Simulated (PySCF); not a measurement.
## The 4-electron isoelectronic series, spin-free X2C

Calculated with PySCF 2.14 from differences of total energies of unrestricted determinants, without spin-orbit coupling. Each ion has its own even-tempered basis scaled to its charge (21s10p7d6f6g for the first); frozen: nothing. Ionisation energies in eV.

```json
{"ion": "Be", "configuration": "[He] 2s2 (1S)", "UHF": "8.044", "LDA": "9.027", "PBE": "8.999", "PBE0": "8.973", "r2SCAN": "8.792", "MP2 (all electrons)": "8.891", "NIST (with spin-orbit, Breit and QED)": "9.323"}
{"ion": "Si(10+)", "configuration": "[He] 2s2 (1S)", "UHF": "471.64", "LDA": "472.46", "PBE": "473.86", "PBE0": "473.63", "r2SCAN": "472.23", "MP2 (all electrons)": "474.44", "NIST (with spin-orbit, Breit and QED)": "476.27 (s)"}
{"ion": "Ti(18+)", "configuration": "[He] 2s2 (1S)", "UHF": "1340.4", "LDA": "1340.4", "PBE": "1343.4", "PBE0": "1343.0", "r2SCAN": "1340.6", "MP2 (all electrons)": "1344.5", "NIST (with spin-orbit, Breit and QED)": "1346.3 ± 0.5 (s)"}
{"ion": "Zn(26+)", "configuration": "[He] 2s2 (1S)", "UHF": "2663.9", "LDA": "2662.8", "PBE": "2667.5", "PBE0": "2667.0", "r2SCAN": "2663.6", "MP2 (all electrons)": "2668.9", "NIST (with spin-orbit, Breit and QED)": "2669.9 ± 2.5 (s)"}
{"ion": "Sr(34+)", "configuration": "[He] 2s2 (1S)", "UHF": "4460.7", "LDA": "4458.3", "PBE": "4465.1", "PBE0": "4464.3", "r2SCAN": "4459.8", "MP2 (all electrons)": "4466.3", "NIST (with spin-orbit, Breit and QED)": "4465 ± 4 (s)"}
{"ion": "Ag(43+)", "configuration": "[He] 2s2 (1S)", "UHF": "7081.2", "LDA": "7077.4", "PBE": "7086.5", "PBE0": "7085.6", "r2SCAN": "7079.8", "MP2 (all electrons)": "7087.1", "NIST (with spin-orbit, Breit and QED)": "7082 ± 7 (s)"}
{"ion": "Cs(51+)", "configuration": "[He] 2s2 (1S)", "UHF": "9984.1", "LDA": "9978.6", "PBE": "9990.2", "PBE0": "9989.0", "r2SCAN": "9982.1", "MP2 (all electrons)": "9989.8", "NIST (with spin-orbit, Breit and QED)": "9974 ± 4 (t)"}
{"ion": "Eu(59+)", "configuration": "[He] 2s2 (1S)", "UHF": "13478.5", "LDA": "13471.2", "PBE": "13485.6", "PBE0": "13484.2", "r2SCAN": "13476.1", "MP2 (all electrons)": "13483.8", "NIST (with spin-orbit, Breit and QED)": "13462 ± 7 (t)"}
{"ion": "Lu(67+)", "configuration": "[He] 2s2 (1S)", "UHF": "17631.5", "LDA": "17622.2", "PBE": "17639.9", "PBE0": "17638.2", "r2SCAN": "17628.8", "MP2 (all electrons)": "17636.4", "NIST (with spin-orbit, Breit and QED)": "17610 ± 40 (t)"}
{"ion": "Fr(83+)", "configuration": "[He] 2s2 (1S)", "UHF": "28308.9", "LDA": "28294.3", "PBE": "28321.1", "PBE0": "28318.4", "r2SCAN": "28305.9", "MP2 (all electrons)": "28313.0", "NIST (with spin-orbit, Breit and QED)": "28260 ± 190 (t)"}
{"ion": "Am(91+)", "configuration": "[He] 2s2 (1S)", "UHF": "35131.4", "LDA": "35113.4", "PBE": "35146.7", "PBE0": "35143.2", "r2SCAN": "35128.9", "MP2 (all electrons)": "35135.1", "NIST (with spin-orbit, Breit and QED)": "35100 ± 300 (t)"}
{"ion": "Lr(99+)", "configuration": "[He] 2s2 (1S)", "UHF": "43252.0", "LDA": "43229.9", "PBE": "43272.0", "PBE0": "43267.3", "r2SCAN": "43251.0", "MP2 (all electrons)": "43255.4", "NIST (with spin-orbit, Breit and QED)": "43200 ± 500 (t)"}
```

Question: Interpolate the row of Au(75+).

Answer: configuration [He] 2s2 (1S); UHF 22533.7; LDA 22522.0; PBE 22543.7; PBE0 22541.6; r2SCAN 22530.7; MP2 (all electrons) 22538.2; NIST (with spin-orbit, Breit and QED) 22500 ± 100 (t).

Each ion has its own basis, so a series isn't perfectly smooth.

NIST values marked (s) are semi-empirical, (t) theoretical. Open shells are high-spin determinants of the terms that Hund's rules give.

MP2 underrates the 2s², 2p² near-degeneracy of four-electron ions.
